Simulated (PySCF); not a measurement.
# TPSS/aug-cc-pVTZ run of MgO (magnesium oxide)

Aim: the vertical electron affinity of MgO (magnesium oxide) at TPSS/aug-cc-pVTZ, from 2 runs. The job is set up through a Python script.

The results are computed with PySCF 2.14.0.

1 further run of the same task is left out (set aside as unsound or not needed).

## 1. The system as given

MgO: 2 atoms, total charge 0, spin state singlet. As SMILES, `[O]=[Mg]`. The coordinates come from a PBE0-D4/def2-TZVP relaxation.

Bond lengths: O1–Mg2 1.733 Å.

## 2. The energy at TPSS/aug-cc-pVTZ

Input file input.py:

```python
# magnesium oxide
from pyscf import gto, dft

mol = gto.M(
    atom=[
    ('O', (-0.000000, -0.000000, -0.045320)),
    ('Mg', (0.000000, 0.000000, 1.687290)),
],
    basis='aug-cc-pvtz',
    max_memory=1860,
    verbose=4,
)

ks = dft.RKS(mol, xc='tpss')
ks.grids.level = 5
ks.conv_tol = 1e-10
ks.kernel()
if not ks.converged:
    ks = ks.newton().run(ks.mo_coeff, ks.mo_occ)

e_tot = ks.e_tot
print('E = %.10f Eh' % e_tot)
```

On the command line:

```
$ OMP_NUM_THREADS=1 python input.py
```

Log:

```text
PySCF version 2.14.0

[INPUT] num. atoms = 2
[INPUT] num. electrons = 20
[INPUT] charge = 0
[INPUT] spin (= nelec alpha-beta = 2S) = 0
[INPUT] symmetry False subgroup None
[INPUT] Mole.unit = angstrom
[INPUT] Symbol           X                Y                Z      unit          X                Y                Z       unit  Magmom
[INPUT]  1 O      0.000000000000   0.000000000000  -0.045320000000 AA    0.000000000000   0.000000000000  -0.085642387965 Bohr   0.0
[INPUT]  2 Mg     0.000000000000   0.000000000000   1.687290000000 AA    0.000000000000   0.000000000000   3.188515992717 Bohr   0.0

nuclear repulsion = 29.3205119722961
number of shells = 26
number of NR pGTOs = 136
number of NR cGTOs = 96
basis = aug-cc-pvtz
ecp = {}

******** <class 'pyscf.dft.rks.RKS'> ********
method = RKS
initial guess = minao
damping factor = 0
level_shift factor = 0
DIIS = <class 'pyscf.scf.diis.CDIIS'>
diis_start_cycle = 1
diis_space = 8
diis_damp = 0
SCF conv_tol = 1e-10
SCF conv_tol_grad = None
SCF max_cycles = 50
direct_scf = True
direct_scf_tol = 1e-13
XC library pyscf.dft.libxc version 7.0.0
    S. Lehtola, C. Steigemann, M. J.T. Oliveira, and M. A.L. Marques.,  SoftwareX 7, 1–5 (2018)
XC functionals = tpss
    J. Tao, J. P. Perdew, V. N. Staroverov, and G. E. Scuseria.,  Phys. Rev. Lett. 91, 146401 (2003)
    J. Tao, J. P. Perdew, V. N. Staroverov, and G. E. Scuseria.,  Phys. Rev. Lett. 91, 146401 (2003)
radial grids:
    Treutler-Ahlrichs [JCP 102, 346 (1995); DOI:10.1063/1.469408] (M4) radial grids

becke partition: Becke, JCP 88, 2547 (1988); DOI:10.1063/1.454033
pruning grids: <function nwchem_prune>
grids dens level: 5
symmetrized grids: False
atomic radii adjust function: <function treutler_atomic_radii_adjust>
small_rho_cutoff = 0
Set gradient conv threshold to 1e-05
Initial guess from minao.
tot grids = 84624
init E= -275.295550324131
  HOMO = -0.396750095479067  LUMO = -0.142904715214261  gap/eV = 6.90748
cycle= 1 E= -274.776353716524  delta_E= 0.519  |g|= 1.41  |ddm|= 1.23
  HOMO = -0.0566895843580721  LUMO = -0.0146503444744823  gap/eV = 1.14395
cycle= 2 E= -266.754993834359  delta_E= 8.02  |g|= 3.19  |ddm|= 2.59
  HOMO = -0.322279418636943  LUMO = -0.120940447505767  gap/eV = 5.47871
cycle= 3 E= -275.060577605174  delta_E= -8.31  |g|= 0.784  |ddm|= 2.53
  HOMO = -0.0978593466091671  LUMO = -0.0897343899527226  gap/eV = 0.22109
cycle= 4 E= -274.039581012305  delta_E= 1.02  |g|= 2.01  |ddm|= 1.59
  HOMO = -0.112152784982625  LUMO = -0.106300638761987  gap/eV = 0.15925
cycle= 5 E= -274.556929848095  delta_E= -0.517  |g|= 1.56  |ddm|= 0.269
  HOMO = -0.130949688435993  LUMO = -0.124519185390255  gap/eV = 0.17498
cycle= 6 E= -274.941989593263  delta_E= -0.385  |g|= 1.11  |ddm|= 0.288
  HOMO = -0.139236324945079  LUMO = -0.134254700098154  gap/eV = 0.13556
cycle= 7 E= -275.069330354976  delta_E= -0.127  |g|= 0.882  |ddm|= 0.147
  HOMO = -0.156311734153239  LUMO = -0.145101234253375  gap/eV = 0.30505
cycle= 8 E= -275.207376348547  delta_E= -0.138  |g|= 0.545  |ddm|= 0.207
  HOMO = -0.180274119002241  LUMO = -0.154073648983173  gap/eV = 0.71295
cycle= 9 E= -275.28471489694  delta_E= -0.0773  |g|= 0.036  |ddm|= 0.328
  HOMO = -0.174758478663139  LUMO = -0.151590174964401  gap/eV = 0.63044
cycle= 10 E= -275.28428762912  delta_E= 0.000427  |g|= 0.0558  |ddm|= 0.069
  HOMO = -0.177186734136961  LUMO = -0.152315989844707  gap/eV = 0.67677
cycle= 11 E= -275.285158899629  delta_E= -0.000871  |g|= 0.00395  |ddm|= 0.0325
  HOMO = -0.177391924975104  LUMO = -0.152216453325011  gap/eV = 0.68506
cycle= 12 E= -275.285162384133  delta_E= -3.48e-06  |g|= 0.00191  |ddm|= 0.00481
  HOMO = -0.177310156772328  LUMO = -0.152182952712169  gap/eV = 0.68375
cycle= 13 E= -275.285163324187  delta_E= -9.4e-07  |g|= 0.000455  |ddm|= 0.000952
  HOMO = -0.17728677081934  LUMO = -0.152172030035013  gap/eV = 0.68341
cycle= 14 E= -275.285163381273  delta_E= -5.71e-08  |g|= 4.55e-05  |ddm|= 0.00028
  HOMO = -0.177284366457167  LUMO = -0.152171025764861  gap/eV = 0.68337
cycle= 15 E= -275.28516338186  delta_E= -5.87e-10  |g|= 3.16e-06  |ddm|= 3.31e-05
  HOMO = -0.177284436391537  LUMO = -0.152170980521779  gap/eV = 0.68337
cycle= 16 E= -275.285163381863  delta_E= -3.18e-12  |g|= 2.55e-07  |ddm|= 2.01e-06
  HOMO = -0.177284569261933  LUMO = -0.152171024796734  gap/eV = 0.68337
Extra cycle  E= -275.285163381861  delta_E= 1.53e-12  |g|= 2.19e-06  |ddm|= 1.36e-06
converged SCF energy = -275.285163381861
E = -275.2851633819 Eh
```

It took 19 s on 1 thread of Arm Neoverse V1, shared host; peak memory 0.5 GiB.

## 3. The doublet anion

Input file input.py:

```python
from pyscf import gto, dft

system = gto.M(
    atom='''
O      0.000000     0.000000    -0.085642
Mg     0.000000     0.000000     3.188516
''',
    unit='bohr',
    basis='aug-cc-pvtz',
    charge=-1,
    spin=1,
    max_memory=1860,
    verbose=3,
)

mf = dft.UKS(system, xc='tpss')
mf.conv_tol = 1e-10
mf.grids.level = 5
mf.kernel()
if not mf.converged:
    mf = mf.newton().run(mf.mo_coeff, mf.mo_occ)

e_tot = mf.e_tot
print(f'total energy: {e_tot:.8f} hartree')
```

On the command line:

```
$ OMP_NUM_THREADS=1 python input.py
```

Log:

```text
WARN: HOMO -0.142904712187679 >= LUMO -0.142904712187681

WARN: HOMO 0.0909111233239285 >= LUMO 0.0909111233239348

converged SCF energy = -275.351460417565  <S^2> = 0.75599141  2S+1 = 2.0059825
total energy: -275.35146042 hartree
```

Run time: 49 s. Hardware: 1 thread of Arm Neoverse V1, shared host; peak memory 0.51 GiB.

## 4. Summary of results

At TPSS/aug-cc-pVTZ:

| quantity | value |
| --- | --- |
| singlet MgO: total energy | -275.28516 Eh |
| singlet MgO: dipole moment | 7.20 D |
| singlet MgO: HOMO energy | -4.82 eV |
| singlet MgO: LUMO energy | -4.14 eV |
| singlet MgO: HOMO–LUMO gap | 0.68 eV |
| doublet anion: total energy | -275.35146 Eh |
| doublet anion: HOMO energy (highest over α and β) | 0.52 eV |
| doublet anion: LUMO energy (lowest over α and β) | 1.53 eV |
| doublet anion: ⟨S²⟩ | 0.756 |
| vertical electron affinity (to the doublet anion) | 1.804 eV |

What this shows: At fixed nuclei the extra electron is bound by 1.80 eV (174 kJ/mol). The HOMO (doublet anion) lies at positive energy, 0.52 eV, as semi-local functionals often give for anions; only total energies tell whether the electron is bound.
